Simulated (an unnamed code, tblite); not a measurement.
**1T (CdI2-type) HfS2, band gap**

Reference value: 1.8 eV (measured, temperature not stated, no zero-point or thermal correction, fundamental, indirect, our sources range from 1.80 to 1.96; as tabulated in Rybak et al. (2022), arXiv:2210.12074).

```
level (code)              value (eV)  cell (Å³/atom)  difference (eV)
-------------------  ---------------  --------------  ---------------
GFN1-xTB (tblite)               0.65           22.98            -1.15
GFN2-xTB (tblite)               1.04           25.66            -0.76
IPEA1-xTB (tblite)              0.14           19.98            -1.66
PBE+SOC (unnamed code)     1.18 (indirect)           26.22            -0.62
PBEsol+SOC (unnamed code)  0.92 (indirect)           22.26            -0.88
HSE06+SOC (unnamed code)   1.84 (indirect)           22.26            +0.04
PBE0+SOC (unnamed code)    2.52 (indirect)           22.26            +0.72
```

Leaving aside GFN1-xTB (doubt noted below), GFN2-xTB (doubt noted below), IPEA1-xTB (doubt noted below): Closest of the ranked levels: HSE06+SOC (+0.04 eV). Once the reference is moved by up to 0.16 eV (a margin picked here for doubts on the reference and the settings, and for temperature and zero-point motion) and values within 0.03 eV count as equal, the farthest can be PBEsol+SOC (-0.88 eV) or PBE0+SOC (+0.72 eV). Of the ranked levels only HSE06+SOC lands within 0.3 eV.

Density-functional gaps are differences of (generalised) Kohn–Sham levels of a static lattice; semilocal ones lie below quasiparticle gaps as a rule. Measured gaps hold zero-point and thermal shifts unless a correction is named. Levels without +SOC have no spin–orbit coupling; where heavier elements are present it shifts gaps, mostly down, and can invert bands.  GFN1-xTB, GFN2-xTB, IPEA1-xTB: the cell has another shape than the first-principles one, perhaps another minimum in the same group. GFN1-xTB, GFN2-xTB, IPEA1-xTB: the gap is read on the k mesh or supercell of the run alone and can be too large. GFN1-xTB, GFN2-xTB: the method was fitted mainly to molecules. IPEA1-xTB: this parameter set was refitted to ionisation energies, not structures. PBE+SOC: for a layered or molecular solid the relaxed cell lies over 5 % above the published volume, where the minimum can be shallow. PBE+SOC: the cell comes from a level without a dispersion term, which matters for the spacing of layers, chains or molecules. Values are at the level's own equilibrium cell; PBEsol+SOC at the measured cell (atoms relaxed with PBEsol); HSE06+SOC at the measured cell (atoms relaxed with PBEsol); PBE0+SOC at the measured cell (atoms relaxed with PBEsol). Cutoffs and k meshes differ between the levels. The unnamed code's density-functional and Hartree–Fock values are scalar-relativistic unless marked +SOC, with PAW data made under PBE.

Differences are worked out from the printed values.

The unnamed code is an electronic-structure program.
